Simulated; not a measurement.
# C₅H₆S: single points with varied inputs, part 2 of 2

Gaussian basis; the settings change from run to run. The steps go on from the part before.

## 7. rPW86-PBE/def2-TZVPD

in.yaml reads:

```yaml
crystal:
  periodic: [false, false, false]
  atoms:
    - {symbol: C, position_ang: [-0.551632, -0.595343, 1.532041]}
    - {symbol: C, position_ang: [-0.153273, 0.020777, 0.231633]}
    - {symbol: C, position_ang: [0.790405, -0.552631, -0.665838]}
    - {symbol: C, position_ang: [0.987806, 0.196253, -1.785710]}
    - {symbol: S, position_ang: [0.031049, 1.606998, -1.766897]}
    - {symbol: C, position_ang: [-0.642094, 1.200435, -0.252423]}
    - {symbol: H, position_ang: [-1.287928, 0.018845, 2.051905]}
    - {symbol: H, position_ang: [-0.986601, -1.587520, 1.382280]}
    - {symbol: H, position_ang: [0.311870, -0.716449, 2.192158]}
    - {symbol: H, position_ang: [1.301480, -1.489100, -0.479574]}
    - {symbol: H, position_ang: [1.643956, -0.008513, -2.617763]}
    - {symbol: H, position_ang: [-1.368038, 1.851049, 0.212188]}
basis:
  gaussian: {orbitals: def2-TZVPD}
hamiltonian: {xc: {name: rPW86-PBE}}
```

The run is started by

```console
$ dft run in.yaml --threads 4 --pin off --events-out ev --progress --plain --max-ram 10444MiB
```

Standard output:

```text
Functional definition: rPW86-PBE
  name "rPW86-PBE"
  cite "Murray, Lee & Langreth, J. Chem. Theory Comput. 5, 2754 (2009) doi:10.1021/ct900365q"
  cite "Perdew, Burke & Ernzerhof, Phys. Rev. Lett. 77, 3865 (1996) doi:10.1103/PhysRevLett.77.3865"
  parent pbe
  exchange = rpw86_x
  correlation = pbe_c
1469 factors; their error is unknown
mean field evaluation 1: about -16115.2823 eV, gradient 1.0e2 eV
mean field evaluation 2: about -15838.3202 eV, gradient 3.0e2 eV
mean field evaluation 4: about -16134.1898 eV, gradient 5.6e1 eV
mean field evaluation 8: about -16142.2552 eV, gradient 9.4e-1 eV
mean field evaluation 16: about -16142.2030 eV, gradient 6.1e-3 eV
mean field -16142.20303130 eV, -593.2150198219 hartree, gradient 2.4e-5 eV, S^2 0.000000; 0 other end points of the search recorded, 0 dependent functions left out
reference -16142.20317251 eV, -593.2150250113 hartree; 26, 26 occupied and 259, 259 virtual orbitals, 1469 factors
Total energy: -16142.20317251 eV, -593.2150250113 hartree
```

Wall time 9.5 s (4 threads of Arm Neoverse V1, shared host).

## 8. B2GP-PLYP/cc-pVDZ

Set apart from the defaults: multiplicity 3, high accuracy.

in.yaml, as its differences from that of step 7:

```diff
@@ -16,3 +16,5 @@
 basis:
-  gaussian: {orbitals: def2-TZVPD}
-hamiltonian: {xc: {name: rPW86-PBE}}
+  gaussian: {orbitals: cc-pVDZ}
+magnetization: {spin_polarized: true, initial_magnetization: 2}
+hamiltonian: {xc: {name: B2GP-PLYP}}
+accuracy: high
```

Same command.

Standard output (excerpt; [...] marks lines left out):

```text
Functional definition: B2GP-PLYP
  name "B2GP-PLYP"
  cite "Karton, Tarnopolsky, Lamère, Schatz & Martin, J. Phys. Chem. A 112, 12868 (2008) doi:10.1021/jp801805p"
  cite "Becke, Phys. Rev. A 38, 3098 (1988) doi:10.1103/PhysRevA.38.3098"
  cite "Lee, Yang & Parr, Phys. Rev. B 37, 785 (1988) doi:10.1103/PhysRevB.37.785"
[...]
2858 factors; integrals over basis functions are off by at most 3.3e-9 eV
[...]
mean field -16093.00251488 eV, -591.4069341931 hartree, gradient 5.3e-8 eV, S^2 2.079901; 2 other end points of the search recorded, 0 dependent functions left out
10 core orbitals not correlated: weight in the atoms' cores, before any rotation towards them, 1.000 or more for the frozen orbitals, at most 0.000 for the correlated occupied ones
reference -16093.00253525 eV, -591.4069349415 hartree; 17, 15 occupied and 91, 93 virtual orbitals, 2858 factors
second order -23.90749079 eV of doubles, -0.00000000 eV of singles
Total energy: -16101.60923193 eV, -591.7232252108 hartree
```

Run time: 19 s. Hardware: 4 threads of Arm Neoverse V1, shared host; peak memory 0.81 GiB.

⟨S²⟩ 2.080.

## 9. CAM-B3LYP/6-31++G**

Set apart from the defaults: charge +1, multiplicity 2.

in.yaml, as its differences from that of step 8:

```diff
@@ -16,5 +16,6 @@
 basis:
-  gaussian: {orbitals: cc-pVDZ}
-magnetization: {spin_polarized: true, initial_magnetization: 2}
-hamiltonian: {xc: {name: B2GP-PLYP}}
-accuracy: high
+  gaussian: {orbitals: "6-31++G**"}
+total_charge: 1
+magnetization: {spin_polarized: true, initial_magnetization: 1}
+hamiltonian: {xc: {name: CAM-B3LYP}}
+output: {forces: true}
```

The command is unchanged.

Standard output (excerpt; [...] marks lines left out):

```text
Functional definition: CAM-B3LYP
  name "CAM-B3LYP"
  cite "Yanai, Tew & Handy, Chem. Phys. Lett. 393, 51 (2004) doi:10.1016/j.cplett.2004.06.011"
  cite "Iikura, Tsuneda, Yanai & Hirao, J. Chem. Phys. 115, 3540 (2001) doi:10.1063/1.1383587"
  cite "Becke, Phys. Rev. A 38, 3098 (1988) doi:10.1103/PhysRevA.38.3098"
  cite "Lee, Yang & Parr, Phys. Rev. B 37, 785 (1988) doi:10.1103/PhysRevB.37.785"
  cite "Vosko, Wilk & Nusair, Can. J. Phys. 58, 1200 (1980) doi:10.1139/p80-159"
[...]
  # Exact exchange under (alpha + beta erf(omega r))/r, Becke's under what is left of 1/r.
[...]
1382 factors; integrals over basis functions are off by at most 8.2e-4 eV
441 factors; integrals over basis functions are off by at most 2.5e-5 eV
[...]
mean field -16106.24311575 eV, -591.8935173000 hartree, gradient 1.8e-5 eV, S^2 0.769149; 2 other end points of the search recorded, 0 dependent functions left out
[...]
Atom 2 at     0.790405    -0.552631    -0.665838 Å, force    -0.379658    -0.710874     1.376650 eV/Å
Atom 3 at     0.987806     0.196253    -1.785710 Å, force     0.238901    -0.278897    -0.086002 eV/Å
Atom 4 at     0.031049     1.606998    -1.766897 Å, force    -0.989747     1.768831    -0.314600 eV/Å
Atom 5 at    -0.642094     1.200435    -0.252423 Å, force    -0.546984     2.444273    -1.743034 eV/Å
Atom 6 at    -1.287928     0.018845     2.051905 Å, force    -0.006968    -0.008678     0.020951 eV/Å
Atom 7 at    -0.986601    -1.587520     1.382280 Å, force     0.053130    -0.080267    -0.090267 eV/Å
Atom 8 at     0.311870    -0.716449     2.192158 Å, force     0.114300    -0.039112    -0.049999 eV/Å
Atom 9 at     1.301480    -1.489100    -0.479574 Å, force    -0.014300    -0.018035     0.042083 eV/Å
Atom 10 at     1.643956    -0.008513    -2.617763 Å, force     0.128006    -0.066250    -0.133175 eV/Å
Atom 11 at    -1.368038     1.851049     0.212188 Å, force    -0.130026     0.101103     0.099287 eV/Å
Dipole moment:     0.020843    -0.149737     0.127379 e Å
```

It took 9.5 s on 4 threads of Arm Neoverse V1, shared host; peak memory 0.65 GiB.

Largest force 4.015 eV/Å, ⟨S²⟩ 0.769.

## 10. CAM-B3LYP/6-31++G**

This run has atoms shaken by 0.15 Å, high accuracy.

in.yaml reads:

```yaml
crystal:
  periodic: [false, false, false]
  atoms:
    - {symbol: C, position_ang: [-0.610144, -0.641377, 1.452741]}
    - {symbol: C, position_ang: [0.024335, 0.012748, 0.337778]}
    - {symbol: C, position_ang: [0.847362, -0.389624, -0.733160]}
    - {symbol: C, position_ang: [1.120514, 0.095254, -1.666839]}
    - {symbol: S, position_ang: [0.128954, 1.565900, -1.690921]}
    - {symbol: C, position_ang: [-0.465258, 0.957414, -0.059124]}
    - {symbol: H, position_ang: [-1.383417, 0.134830, 1.922648]}
    - {symbol: H, position_ang: [-1.158701, -1.428819, 1.453049]}
    - {symbol: H, position_ang: [0.098416, -0.938001, 2.039868]}
    - {symbol: H, position_ang: [1.492749, -1.516416, -0.389408]}
    - {symbol: H, position_ang: [1.790377, 0.012248, -2.840267]}
    - {symbol: H, position_ang: [-1.588491, 1.776555, 0.461478]}
basis:
  gaussian: {orbitals: "6-31++G**"}
hamiltonian: {xc: {name: CAM-B3LYP}}
accuracy: high
output: {forces: true}
```

Same command.

Standard output (excerpt; [...] marks lines left out):

```text
Functional definition: CAM-B3LYP
  name "CAM-B3LYP"
  cite "Yanai, Tew & Handy, Chem. Phys. Lett. 393, 51 (2004) doi:10.1016/j.cplett.2004.06.011"
  cite "Iikura, Tsuneda, Yanai & Hirao, J. Chem. Phys. 115, 3540 (2001) doi:10.1063/1.1383587"
  cite "Becke, Phys. Rev. A 38, 3098 (1988) doi:10.1103/PhysRevA.38.3098"
  cite "Lee, Yang & Parr, Phys. Rev. B 37, 785 (1988) doi:10.1103/PhysRevB.37.785"
  cite "Vosko, Wilk & Nusair, Can. J. Phys. 58, 1200 (1980) doi:10.1139/p80-159"
[...]
  # Exact exchange under (alpha + beta erf(omega r))/r, Becke's under what is left of 1/r.
[...]
3308 factors; integrals over basis functions are off by at most 4.0e-9 eV
639 factors; integrals over basis functions are off by at most 2.2e-9 eV
[...]
mean field -16104.16284530 eV, -591.8170687711 hartree, gradient 6.5e-8 eV, S^2 0.000000; 0 other end points of the search recorded, 0 dependent functions left out
[...]
Atom 2 at     0.847362    -0.389624    -0.733160 Å, force    -0.445151   -21.663928    26.000265 eV/Å
Atom 3 at     1.120514     0.095254    -1.666839 Å, force     7.704797    14.760185   -29.200078 eV/Å
Atom 4 at     0.128954     1.565900    -1.690921 Å, force    -1.010021     0.888439     0.884605 eV/Å
Atom 5 at    -0.465258     0.957414    -0.059124 Å, force   -12.546974    22.973164    -7.431425 eV/Å
Atom 6 at    -1.383417     0.134830     1.922648 Å, force     2.160591    -1.468037    -0.444023 eV/Å
Atom 7 at    -1.158701    -1.428819     1.453049 Å, force    -3.859971    -5.662380    -1.896420 eV/Å
Atom 8 at     0.098416    -0.938001     2.039868 Å, force     4.375953    -1.211463     4.797990 eV/Å
Atom 9 at     1.492749    -1.516416    -0.389408 Å, force    -1.749584     2.826118    -1.177587 eV/Å
Atom 10 at     1.790377     0.012248    -2.840267 Å, force    -1.973854    -0.375628     4.495519 eV/Å
Atom 11 at    -1.588491     1.776555     0.461478 Å, force     3.806167    -2.731956    -1.602105 eV/Å
Dipole moment:    -0.001378    -0.276402     0.144169 e Å
```

Run time: 11 s. Hardware: 4 threads of Arm Neoverse V1, shared host; peak memory 0.94 GiB.

Largest force 33.846 eV/Å, dipole 1.50 D.

## 11. The runs in one table

```csv
level,charge,multiplicity,geometry,functions,energy (eV),time
BHLYP/def2-TZVPD,0,1,"relaxed, point charge",285,-16117.323,8 s
r2SCAN/cc-pVDZ,0,1,relaxed,118,-16114.566,3.5 s
PBEsol/cc-pVTZ-DK,0,1,relaxed,268,-16100.402,2.6 s
SPW92/pcseg-2,1,2,relaxed,268,-16025.504,5 s
SPW92/def2-TZVP,0,1,relaxed,228,-16034.089,1.8 s
rPW86-PBE/def2-TZVPD,0,1,relaxed,285,-16142.203,9.5 s
B2GP-PLYP/cc-pVDZ,0,3,relaxed,118,-16101.609,19 s
CAM-B3LYP/6-31++G**,1,2,relaxed,154,-16106.243,9.5 s
CAM-B3LYP/6-31++G**,0,1,shaken,154,-16104.163,11 s
```

## 12. Results

This closing draws on all 2 parts.

| quantity | value |
| --- | --- |
| runs | 9 |
| quickest | SPW92/def2-TZVP, 1.8 s |
| slowest | B2GP-PLYP/cc-pVDZ, 19 s |
| spread of total energies, same state and geometry | 108.1 eV |
| dipole, same state and geometry | 0.87 to 0.88 D |

B2GP-PLYP/cc-pVDZ took 10 times as long as SPW92/def2-TZVP. The jobs differ in tasks and options as well as level. Total energies at one charge and spin differ by 108 eV between levels, so only differences within one level mean anything. Some of these runs are scalar-relativistic and others not, which shifts the totals of all-electron atoms past neon by eV; core potentials, where a basis has them, take the core out of the total altogether. At the PBE0-D4/def2-TZVP geometry and in the same state, runs without warnings or point charges leave forces up to 1.02 eV/Å (r2SCAN/cc-pVDZ), against 33.8 eV/Å where the atoms were moved.
